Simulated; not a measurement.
In LDA in a plane-wave PAW code, Ba in the bcc (W type) structure (Im-3m) relaxes to a = 4.751 Å.

Electronic character: metallic (no gap).

Measured, for comparison: a (Å) 4.995 [static lattice; 0 K; as given in Gábor I. Csonka, John P. Perdew, Adrienn Ruzsinszky et al., Physical Review B (2009), arXiv:0903.4037] against 4.751. The calculation is for a static lattice.

The cell was relaxed with LDA under the symmetry of its start. The volume lies 14 % below the measured one (static lattice; 0 K; as given in Gábor I. Csonka, John P. Perdew, Adrienn Ruzsinszky et al., Physical Review B (2009), arXiv:0903.4037). Scalar-relativistic: spin–orbit coupling is off unless named, which matters more the heavier the elements.

Potentials: the later of the program's two PAW sets.
